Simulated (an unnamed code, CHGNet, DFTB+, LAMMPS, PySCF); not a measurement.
## How well does each level of theory give the cohesive energy of diamond-structure Si?

Reference value: 4.68 ± 0.08 eV/atom (measured, from 0 K enthalpies of formation; zero-point vibration energy (9/8 kB θD) added; as tabulated in Csonka et al. (2009), arXiv:0903.4037).

Problem. What do Stillinger–Weber Si.sw, DFTB Si–O set cp2k-nonscc-sid, CHGNet 0.3.0, PBE, HSE06, MP2, CCSD give, and how far is each from the reference?

Solution. 
```csv
level (code),value (eV/atom),cell (Å³/atom),error (eV/atom)
Stillinger–Weber Si.sw (LAMMPS),4.34,20.02,-0.34
DFTB Si–O set cp2k-nonscc-sid (DFTB+),5.11,19.59,+0.43
CHGNet 0.3.0,4.24,20.36,-0.44
PBE (PySCF),4.56 ± 0.04,20.50,-0.12
HSE06 (unnamed code),4.58,20.12,-0.10
MP2 (PySCF),5.20 ± 0.2,19.57,+0.52
CCSD (PySCF),4.71 ± 0.2,19.85,+0.03
```

Leaving aside DFTB Si–O set cp2k-nonscc-sid (doubt noted below), CHGNet 0.3.0 (doubt noted below): Once the reference is moved by up to 0.08 eV/atom (a margin picked here for doubts on the reference and the settings) and values within 0.03 eV/atom count as equal, the nearest can be CCSD (+0.03 eV/atom), HSE06 (-0.10 eV/atom) or PBE (-0.12 eV/atom). By the same margin the farthest can be MP2 (+0.52 eV/atom) or Stillinger–Weber Si.sw (-0.34 eV/atom).

Free atoms are spin-polarised, in the lowest state found; at levels without +SOC their spin–orbit coupling is left out.  A ± on a computed value is a rough bar: the spread of its extrapolation, a floor set from checks against published values, or a statistical error. DFTB Si–O set cp2k-nonscc-sid: the free atoms are run in the same model without spin. DFTB Si–O set cp2k-nonscc-sid: this tight-binding set is not self-consistent in the charges. CHGNet 0.3.0: free atoms can lie outside what these potentials were trained on. Each level is taken at its own relaxed cell. The unnamed code's density-functional and Hartree–Fock values are scalar-relativistic unless marked +SOC, with PAW data made under PBE.

Empirical potentials (Stillinger–Weber Si.sw) are fitted to chosen data: where that held the value shown, agreement is built in, and what lay outside the fit can be far off. Machine-learned potentials (CHGNet 0.3.0) are trained on DFT data: a solid inside that data is no test of them.

Differences are worked out from the printed values.

The unnamed code is a program for electronic structure.
